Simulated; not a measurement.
A surface is cut from this relaxed crystal of Al2Ru:

```cif
data_structure
_symmetry_space_group_name_H-M 'I4/mmm'
_symmetry_Int_Tables_number 139
_cell_length_a 3.1497
_cell_length_b 3.1497
_cell_length_c 8.4745
_cell_angle_alpha 90.000
_cell_angle_beta 90.000
_cell_angle_gamma 90.000
_cell_volume 84.07
loop_
_atom_site_label
_atom_site_type_symbol
_atom_site_symmetry_multiplicity
_atom_site_Wyckoff_symbol
_atom_site_fract_x
_atom_site_fract_y
_atom_site_fract_z
_atom_site_occupancy
Al1 Al 4 e 0.50000 0.50000 0.15936 1
Ru1 Ru 2 a 0.00000 0.00000 0.00000 1
```

Miller indices refer to the conventional cell of I4/mmm (No. 139), a = 3.150 Å, b = 3.150 Å, c = 8.474 Å, α = 90.00°, β = 90.00°, γ = 90.00°.

The (112) slab of 17 planes, 10.6 Å thick with 15 Å of vacuum as cut; outer planes Al (top) and Al (bottom).

All numbers below come from an electronic-structure code, DFT PBE, scalar-relativistic, plane waves, PAW. Cutoff 420 eV; k points 8×7×1 on the computed 17-atom cell (Γ-centred); Gaussian smearing, width 0.10 eV; no spin polarisation. A dipole correction removes the field between periodic images along c.

The slab isn't stoichiometric (Al12Ru5), so its surface energy depends on the chemical potentials; it is given with the excess atoms taken from the element's standard state, a limit at which the compound may itself be unstable, so the figure can be too low. The work function read from the bulk's Fermi level differs by 0.25 eV, so the slab's middle doesn't match the bulk reference (too thin, or relaxed to another structure or magnetic state).

Results for the relaxed slab:

```json
{"Surface energy with the excess atoms taken from the elements": "1.35 J/m²", "Work function": "4.05 eV"}
```

Relaxation lowers the energy by 0.134 J/m² a face; the largest move is 0.233 Å.

| plane (bottom to top) | atoms | spacing to next, bulk (Å) | relaxed (Å) | change (%) |
| --- | --- | --- | --- | --- |
| 1 | Al | 0.715 | 0.445 | -37.8 |
| 2 | Al | 0.628 | 0.789 | +25.5 |
| 3 | Ru | 0.628 | 0.498 | -20.8 |
| 4 | Al | 0.715 | 0.846 | +18.4 |
| 5 | Al | 0.628 | 0.558 | -11.2 |
| 6 | Ru | 0.628 | 0.632 | +0.5 |
| 7 | Al | 0.715 | 0.706 | -1.2 |
| 8 | Al | 0.628 | 0.638 | +1.5 |
| 9 | Ru | 0.628 | 0.638 | +1.5 |
| 10 | Al | 0.715 | 0.706 | -1.2 |
| 11 | Al | 0.628 | 0.632 | +0.5 |
| 12 | Ru | 0.628 | 0.558 | -11.2 |
| 13 | Al | 0.715 | 0.846 | +18.4 |
| 14 | Al | 0.628 | 0.498 | -20.8 |
| 15 | Ru | 0.628 | 0.789 | +25.5 |
| 16 | Al | 0.715 | 0.445 | -37.8 |
| 17 | Al |  |  |  |

Timing: 6 of the runs behind this took 1.9 s to 6.2 min of wall time each (median 35 s), on 1 to 4 threads of various Arm Neoverse and Intel Xeon processors (where recorded). Of these: PBE single point (2 runs, 3 to 17 atoms), 5.9 to 67 s each on 2 threads; PBE cell relaxation (3 atoms), 65 s on one thread; PBE relaxation (17 atoms), 6.2 min on 2 threads. Launch command of the longest: `dft run input.yaml --threads 2 --pin off --max-ram 5120MiB --backend cpu --events-out ev --progress --plain --runs-dir out`. This isn't a like-for-like benchmark. Some hosts were shared with other jobs. The program was a development build.
